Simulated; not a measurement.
# CH₅Al (triplet): correlated methods under varied settings at distance Al1–H4 along a hydrogen transfer = 2.027 Å

What do other methods and options give for CH₅Al (triplet) at this geometry, and how long do they take?

Method: the settings change from run to run; program: unnamed code, Gaussian basis.

10 further runs of the same task are left out: 1 for a mislabelled method, 7 that didn't finish, 2 set aside as unsound or not needed.

**1. The system**

The geometry derives from fragments relaxed apart (PBE0/def2-TZVP) and kept rigid, so it is no stationary point. A hydrogen atom is moved between rigid fragments.

7 atoms, charge 0, spin multiplicity 3.

Atoms are counted from 1 here; the program's logs count them from 0.

Bond lengths: Al1–H2 1.586 Å, Al1–H3 1.586 Å, C5–H6 1.079 Å, C5–H7 1.079 Å. Angles: H2–Al1–H3 120.0°, H6–C5–H7 134.8°.

**2. BCCD on ROHF/cc-pVDZ**

in.yaml reads:

```yaml
crystal:
  periodic: [false, false, false]
  atoms:
    - {symbol: Al, position_ang: [-1.127132, 0.000000, 0.000000]}
    - {symbol: H, position_ang: [-1.920055, 1.373384, 0.000000]}
    - {symbol: H, position_ang: [-1.920055, -1.373384, 0.000000]}
    - {symbol: H, position_ang: [0.899868, 0.000000, 0.000000]}
    - {symbol: C, position_ang: [2.319868, 0.000000, 0.000000]}
    - {symbol: H, position_ang: [2.734336, 0.000000, 0.996161]}
    - {symbol: H, position_ang: [2.734336, 0.000000, -0.996161]}
basis:
  gaussian: {orbitals: cc-pVDZ}
magnetization: {spin_polarized: false, initial_magnetization: 2}
correlation: {method: bccd, electrons: outside_noble_gas}
```

Command:

```sh
dft run in.yaml --threads 1 --pin off --events-out ev --progress --plain --max-ram 2393MiB
```

What it wrote (excerpt; [...] marks lines left out):

```text
Functional definition: HF
  name "HF"
  cite "Fock, Z. Phys. 61, 126 (1930) doi:10.1007/BF01340294"
  parent pbe
[...]
527 factors; integrals over basis functions are off by at most 1.2e-3 eV
[...]
mean field -7687.84353358 eV, -282.5230388517 hartree, gradient 4.7e-6 eV, S^2 2.000000; 1 other end points of the search recorded, 0 dependent functions left out
[...]
determinant -7687.84353358 eV, -282.5230388517 hartree, with singles and doubles -7694.53684138 eV, -282.7690133762 hartree
determinant -7686.31844014 eV, -282.4669927015 hartree, with singles and doubles -7693.11982351 eV, -282.7169389301 hartree
6 core orbitals not correlated: weight in the atoms' cores, before any rotation towards them, 1.000 or more for the frozen orbitals, at most 0.000 for the correlated occupied ones
reference -7687.84353358 eV, -282.5230388517 hartree; 7, 5 occupied and 44, 46 virtual orbitals, 527 factors
second order -5.36508836 eV of doubles, -0.16259812 eV of singles
cycle   1  -6.69831600 eV  change   -5.0e-3 eV  update   5.0e-3
[...]
cycle   8  -6.69380676 eV  change   -2.6e-6 eV  update   1.1e-5
Total energy: -7694.53734035 eV, -282.7690317130 hartree
```

Wall time 3.9 s (1 thread of Arm Neoverse V1, shared host).

From the report: correlation -6.6938 eV; largest double amplitude 0.04.

**3. HF/cc-pVDZ**

Changes to in.yaml since step 2:

```diff
@@ -11,4 +11,5 @@
 basis:
-  gaussian: {orbitals: cc-pVDZ}
+  gaussian: {orbitals: cc-pVDZ, point_charges: [{charge: -1.00, position_ang: [7.170, 0.722, 0.482]}]}
 magnetization: {spin_polarized: false, initial_magnetization: 2}
-correlation: {method: bccd, electrons: outside_noble_gas}
+hamiltonian: {xc: hf}
+output: {forces: true, orbitals: {seedname: orbitals}}
```

Same command.

What it wrote (excerpt; [...] marks lines left out):

```text
Functional definition: HF
  name "HF"
  cite "Fock, Z. Phys. 61, 126 (1930) doi:10.1007/BF01340294"
  parent pbe
[...]
527 factors; integrals over basis functions are off by at most 1.4e-3 eV
[...]
mean field -7687.88877465 eV, -282.5247014303 hartree, gradient 1.7e-5 eV, S^2 2.000000; 0 other end points of the search recorded, 0 dependent functions left out
[...]
reference -7687.88877465 eV, -282.5247014303 hartree; 13, 11 occupied and 44, 46 virtual orbitals, 527 factors
Total energy: -7687.88877465 eV, -282.5247014303 hartree
Atom 0 at    -1.127132     0.000000     0.000000 Å, force     0.207674     0.013341    -0.002294 eV/Å
Atom 1 at    -1.920055     1.373384     0.000000 Å, force    -0.251432     0.112763     0.001611 eV/Å
Atom 2 at    -1.920055    -1.373384     0.000000 Å, force    -0.255491    -0.123541     0.001900 eV/Å
Atom 3 at     0.899868     0.000000     0.000000 Å, force     3.383007    -0.002871    -0.010764 eV/Å
Atom 4 at     2.319868     0.000000     0.000000 Å, force    -4.308335    -0.029788     0.012296 eV/Å
Atom 5 at     2.734336     0.000000     0.996161 Å, force     0.637688     0.020184    -0.275423 eV/Å
Atom 6 at     2.734336     0.000000    -0.996161 Å, force     0.612870     0.016549     0.271539 eV/Å
Dipole moment:     0.348873     0.011016     0.011953 e Å
```

Wall time 0.75 s (1 thread of Arm Neoverse V1, shared host).

**4. NEVPT4(SD)(4,6)/STO-3G**

Changes to in.yaml since step 3:

```diff
@@ -11,5 +11,5 @@
 basis:
-  gaussian: {orbitals: cc-pVDZ, point_charges: [{charge: -1.00, position_ang: [7.170, 0.722, 0.482]}]}
+  gaussian: {orbitals: STO-3G, point_charges: [{charge: -1.00, position_ang: [6.381, 0.380, -0.137]}]}
 magnetization: {spin_polarized: false, initial_magnetization: 2}
-hamiltonian: {xc: hf}
-output: {forces: true, orbitals: {seedname: orbitals}}
+correlation: {method: fic_nevpt4_sd, electrons: valence, active_space: {window: {electrons: 4, orbitals: 6}}}
+scf: {lower_state_search: off}
```

The command is unchanged.

What it wrote (excerpt; [...] marks lines left out):

```text
Functional definition: HF
  name "HF"
  cite "Fock, Z. Phys. 61, 126 (1930) doi:10.1007/BF01340294"
  parent pbe
[...]
219 factors; integrals over basis functions are off by at most 3.1e-5 eV
[...]
mean field -7594.42429260 eV, -279.0899450675 hartree, gradient 5.3e-6 eV, S^2 2.000000; 0 other end points of the search recorded, 0 dependent functions left out
reference -7594.42429260 eV, -279.0899450675 hartree; 13, 11 occupied and 6, 8 virtual orbitals, 219 factors
state -7594.92669683 eV, -279.1084080825 hartree
state -7594.92669683 eV, -279.1084080825 hartree; corrected -7597.62975960 eV, -279.2077438070 hartree
Total energy: -7597.62975960 eV, -279.2077438070 hartree
Checks for a lower state left out: stability, starts, cluster_reference, orbital_swaps, neighbouring_geometries, increment
```

It took 0.42 s on 1 thread of Arm Neoverse V1, shared host.

From the report: 225 determinants; active occupations 1.97, 1.00, 1.00, 0.03, 0.00, 0.00.

**5. CCSD(T) on UHF/cc-pVDZ**

Changes to in.yaml since step 4:

```diff
@@ -11,5 +11,5 @@
 basis:
-  gaussian: {orbitals: STO-3G, point_charges: [{charge: -1.00, position_ang: [6.381, 0.380, -0.137]}]}
-magnetization: {spin_polarized: false, initial_magnetization: 2}
-correlation: {method: fic_nevpt4_sd, electrons: valence, active_space: {window: {electrons: 4, orbitals: 6}}}
-scf: {lower_state_search: off}
+  gaussian: {orbitals: cc-pVDZ, fitting: {mean_field: def2-universal-jkfit}}
+magnetization: {spin_polarized: true, initial_magnetization: 2}
+correlation: {method: ccsd_t, electrons: outside_noble_gas, diis_vectors: 12}
+accuracy: high
```

Same command.

What it wrote (excerpt; [...] marks lines left out):

```text
Functional definition: HF
  name "HF"
  cite "Fock, Z. Phys. 61, 126 (1930) doi:10.1007/BF01340294"
  parent pbe
[...]
293 factors; integrals over basis functions are off by at most 4.1e-1 eV
[...]
mean field -7688.21984031 eV, -282.5368678690 hartree, gradient 2.0e-8 eV, S^2 2.063627; 5 other end points of the search recorded, 0 dependent functions left out
determinant -7688.21984031 eV, -282.5368678690 hartree, with singles and doubles -7694.53915051 eV, -282.7690982352 hartree
determinant -7686.57733559 eV, -282.4765069337 hartree, with singles and doubles -7693.11919359 eV, -282.7169157809 hartree
determinant -7683.40672707 eV, -282.3599892197 hartree, with singles and doubles -7689.75192054 eV, -282.5931707789 hartree
6 core orbitals not correlated: weight in the atoms' cores, before any rotation towards them, 1.000 or more for the frozen orbitals, at most 0.000 for the correlated occupied ones
reference -7688.21984031 eV, -282.5368678690 hartree; 7, 5 occupied and 44, 46 virtual orbitals, 293 factors
second order -5.07441994 eV of doubles, -0.00000000 eV of singles
cycle   1  -6.31944962 eV  change   -1.4e-4 eV  update   7.6e-4
[...]
cycle  18  -6.31985440 eV  change   3.5e-10 eV  update  2.2e-10
perturbative correction -0.12996070 eV, -0.0047759677 hartree
Total energy: -7694.66965541 eV, -282.7738942020 hartree
```

Wall time 4.2 s (1 thread of Arm Neoverse V1, shared host).

From the report: ⟨S²⟩ of the determinant 2.064 (pure triplet: 2.00); correlation -6.4498 eV; T1 0.018; largest double amplitude 0.04.

**6. HF/6-31G***

Changes to in.yaml since step 5:

```diff
@@ -11,5 +11,5 @@
 basis:
-  gaussian: {orbitals: cc-pVDZ, fitting: {mean_field: def2-universal-jkfit}}
-magnetization: {spin_polarized: true, initial_magnetization: 2}
-correlation: {method: ccsd_t, electrons: outside_noble_gas, diis_vectors: 12}
-accuracy: high
+  gaussian: {orbitals: "6-31G*"}
+magnetization: {spin_polarized: false, initial_magnetization: 2}
+hamiltonian: {xc: hf}
+output: {forces: true, orbitals: {seedname: orbitals}}
```

Same command.

What it wrote (excerpt; [...] marks lines left out):

```text
Functional definition: HF
  name "HF"
  cite "Fock, Z. Phys. 61, 126 (1930) doi:10.1007/BF01340294"
  parent pbe
[...]
467 factors; integrals over basis functions are off by at most 1.1e-3 eV
[...]
mean field -7687.23409902 eV, -282.5006425446 hartree, gradient 2.6e-5 eV, S^2 2.000000; 0 other end points of the search recorded, 0 dependent functions left out
[...]
reference -7687.23409902 eV, -282.5006425446 hartree; 13, 11 occupied and 31, 33 virtual orbitals, 467 factors
Total energy: -7687.23409902 eV, -282.5006425446 hartree
Atom 0 at    -1.127132     0.000000     0.000000 Å, force    -0.016479     0.000000    -0.000000 eV/Å
Atom 1 at    -1.920055     1.373384     0.000000 Å, force    -0.113373     0.060385     0.000000 eV/Å
Atom 2 at    -1.920055    -1.373384     0.000000 Å, force    -0.113373    -0.060385     0.000000 eV/Å
Atom 3 at     0.899868     0.000000     0.000000 Å, force     3.252472     0.000000    -0.000000 eV/Å
Atom 4 at     2.319868     0.000000     0.000000 Å, force    -4.078214     0.000000     0.000000 eV/Å
Atom 5 at     2.734336     0.000000     0.996161 Å, force     0.534483     0.000000    -0.594804 eV/Å
Atom 6 at     2.734336     0.000000    -0.996161 Å, force     0.534483    -0.000000     0.594804 eV/Å
Dipole moment:     0.093799     0.000000     0.000000 e Å
```

Wall time 0.42 s (1 thread of Arm Neoverse V1, shared host).

**7. CCSD(T) on UHF/6-31G**

Changes to in.yaml since step 6:

```diff
@@ -11,5 +11,4 @@
 basis:
-  gaussian: {orbitals: "6-31G*"}
-magnetization: {spin_polarized: false, initial_magnetization: 2}
-hamiltonian: {xc: hf}
-output: {forces: true, orbitals: {seedname: orbitals}}
+  gaussian: {orbitals: 6-31G}
+magnetization: {spin_polarized: true, initial_magnetization: 2}
+correlation: {method: ccsd_t, electrons: all}
```

Same command.

What it wrote (excerpt; [...] marks lines left out):

```text
Functional definition: HF
  name "HF"
  cite "Fock, Z. Phys. 61, 126 (1930) doi:10.1007/BF01340294"
  parent pbe
[...]
425 factors; integrals over basis functions are off by at most 2.8e-4 eV
[...]
mean field -7686.76513413 eV, -282.4834084028 hartree, gradient 5.1e-6 eV, S^2 2.068055; 3 other end points of the search recorded, 0 dependent functions left out
determinant -7686.76513413 eV, -282.4834084028 hartree, with singles and doubles -7690.76278145 eV, -282.6303192320 hartree
determinant -7685.21228787 eV, -282.4263423552 hartree, with singles and doubles -7689.52009067 eV, -282.5846511881 hartree
determinant -7681.93057101 eV, -282.3057414852 hartree, with singles and doubles -7686.13472106 eV, -282.4602411498 hartree
reference -7686.76513413 eV, -282.4834084028 hartree; 13, 11 occupied and 19, 21 virtual orbitals, 425 factors
second order -3.03842800 eV of doubles, -0.00000000 eV of singles
cycle   1  -3.99778932 eV  change   -1.4e-4 eV  update   7.1e-4
[...]
cycle   7  -3.99823925 eV  change   -1.1e-5 eV  update   2.3e-6
perturbative correction -0.06382521 eV, -0.0023455332 hartree
Total energy: -7690.82719859 eV, -282.6326865183 hartree
```

Run time: 2.4 s. Hardware: 1 thread of Arm Neoverse V1, shared host.

From the report: ⟨S²⟩ of the determinant 2.068 (pure triplet: 2.00); correlation -4.0621 eV; T1 0.013; largest double amplitude 0.04.

**8. CCSD(T)/cc-pVDZ**

Changes to in.yaml since step 7:

```diff
@@ -11,4 +11,5 @@
 basis:
-  gaussian: {orbitals: 6-31G}
-magnetization: {spin_polarized: true, initial_magnetization: 2}
-correlation: {method: ccsd_t, electrons: all}
+  gaussian: {orbitals: cc-pVDZ}
+magnetization: {spin_polarized: false, initial_magnetization: 2}
+hamiltonian: {xc: {name: PBE0}}
+correlation: {method: ccsd_t, electrons: outside_noble_gas}
```

Same command.

What it wrote (excerpt; [...] marks lines left out):

```text
Functional definition: PBE0
  name "PBE0"
  cite "Adamo & Barone, J. Chem. Phys. 110, 6158 (1999) doi:10.1063/1.478522"
  cite "Perdew, Burke & Ernzerhof, Phys. Rev. Lett. 77, 3865 (1996) doi:10.1103/PhysRevLett.77.3865"
  parent pbe
[...]
527 factors; integrals over basis functions are off by at most 1.2e-3 eV
[...]
mean field -7705.68682718 eV, -283.1787677966 hartree, gradient 3.8e-6 eV, S^2 2.000000; 3 other end points of the search recorded, 0 dependent functions left out
[...]
6 core orbitals not correlated: weight in the atoms' cores, before any rotation towards them, 1.000 or more for the frozen orbitals, at most 0.000 for the correlated occupied ones
reference -7687.61736602 eV, -282.5147273470 hartree; 7, 5 occupied and 44, 46 virtual orbitals, 527 factors
second order -5.51050574 eV of doubles, -0.30169077 eV of singles
cycle   1  -6.56812298 eV  change   -7.5e-1 eV  update   6.3e-2
[...]
cycle  10  -6.86660179 eV  change    1.0e-6 eV  update   7.3e-6
perturbative correction -0.14591886 eV, -0.0053624193 hartree
Total energy: -7694.62988667 eV, -282.7724327277 hartree
```

Run time: 5.5 s. Hardware: 1 thread of Arm Neoverse V1, shared host.

From the report: correlation -7.0125 eV; T1 0.023; largest double amplitude 0.04. The orbitals are Kohn-Sham ones, so correlation energy and T1 don't compare with those on Hartree-Fock orbitals.

**9. CCSDT(Q)/STO-3G**

Changes to in.yaml since step 8:

```diff
@@ -11,5 +11,7 @@
 basis:
-  gaussian: {orbitals: cc-pVDZ}
+  gaussian: {orbitals: STO-3G}
 magnetization: {spin_polarized: false, initial_magnetization: 2}
 hamiltonian: {xc: {name: PBE0}}
-correlation: {method: ccsd_t, electrons: outside_noble_gas}
+correlation: {method: ccsdt_q, electrons: valence}
+scf: {lower_state_search: full}
+output: {forces: true}
```

Launched as before.

What it wrote (excerpt; [...] marks lines left out):

```text
Functional definition: PBE0
  name "PBE0"
  cite "Adamo & Barone, J. Chem. Phys. 110, 6158 (1999) doi:10.1063/1.478522"
  cite "Perdew, Burke & Ernzerhof, Phys. Rev. Lett. 77, 3865 (1996) doi:10.1103/PhysRevLett.77.3865"
  parent pbe
[...]
304 factors; integrals over basis functions are off by at most 3.0e-8 eV
[...]
mean field -7611.86956532 eV, -279.7310470151 hartree, gradient 4.4e-6 eV, S^2 2.000000; 6 other end points of the search recorded, 0 dependent functions left out
[...]
6 core orbitals not correlated: weight in the atoms' cores, before any rotation towards them, 0.999 or more for the frozen orbitals, at most 0.000 for the correlated occupied ones
reference -7594.23236506 eV, -279.0828918605 hartree; 7, 5 occupied and 6, 8 virtual orbitals, 304 factors
second order -2.05454371 eV of doubles, -0.25439337 eV of singles
cycle   1  -3.00454052 eV  change   -6.9e-1 eV  update   7.3e-2
[...]
cycle  15  -3.46311722 eV  change    7.0e-7 eV  update   3.5e-7
perturbative correction -0.00125353 eV, -0.0000460663 hartree
[...]
Total energy: -7597.69673582 eV, -279.2102051374 hartree
Atom 0 at    -1.127132     0.000000     0.000000 Å, force     0.039714    -0.000000    -0.000000 eV/Å
Atom 1 at    -1.920055     1.373384     0.000000 Å, force     0.447407    -1.195032     0.000000 eV/Å
Atom 2 at    -1.920055    -1.373384     0.000000 Å, force     0.447407     1.195032     0.000000 eV/Å
Atom 3 at     0.899868     0.000000     0.000000 Å, force     2.334585     0.000000     0.000000 eV/Å
Atom 4 at     2.319868     0.000000     0.000000 Å, force    -5.740662    -0.000000     0.000000 eV/Å
Atom 5 at     2.734336     0.000000     0.996161 Å, force     1.235775     0.000000     0.574284 eV/Å
Atom 6 at     2.734336     0.000000    -0.996161 Å, force     1.235775     0.000000    -0.574284 eV/Å
Dipole moment:     0.083582     0.000000    -0.000000 e Å
```

It took 13 s on 1 thread of Arm Neoverse V1, shared host.

From the report: correlation -3.4644 eV; T1 0.028; largest double amplitude 0.08. The orbitals are Kohn-Sham ones, so correlation energy and T1 don't compare with those on Hartree-Fock orbitals.

**10. All runs side by side**

Where basis and cores are those of an earlier UCCSDT(Q)/cc-pVDZ run (-7694.7104 eV), and the state is the same kind, the miss against it is given.

```tsv
level	correlated	functions	energy (eV)	from UCCSDT(Q) (meV)	time
BCCD on ROHF/cc-pVDZ	outside noble gas	57	-7694.5373	173.1	3.9 s
HF/cc-pVDZ (beside a point charge)		57	-7687.8888		0.75 s
NEVPT4(SD)(4,6)/STO-3G (beside a point charge)	valence	19	-7597.6298		0.42 s
CCSD(T) on UHF/cc-pVDZ	outside noble gas	57	-7694.6697	40.7	4.2 s
HF/6-31G*		44	-7687.2341		0.42 s
CCSD(T) on UHF/6-31G	all	32	-7690.8272		2.4 s
CCSD(T)/cc-pVDZ (on PBE0 orbitals)	outside noble gas	57	-7694.6299	80.5	5.5 s
CCSDT(Q)/STO-3G (on PBE0 orbitals)	valence	19	-7597.6967		13 s
```

**11. Outcome**

| quantity | value |
| --- | --- |
| runs | 8 |
| quickest | NEVPT4(SD)(4,6)/STO-3G (beside a point charge), 0.42 s |
| slowest | CCSDT(Q)/STO-3G (on PBE0 orbitals), 13 s |

**Reading.** Total energies in different bases, with other cores or another treatment of relativity can't be set against each other. CCSDT(Q)/STO-3G (on PBE0 orbitals) took 31 times as long as NEVPT4(SD)(4,6)/STO-3G (beside a point charge); the jobs differ in more than the method. Among the correlated runs with a miss given, it spans +41 to +173 meV. Cores frozen from Kohn-Sham orbitals shift the total energy.
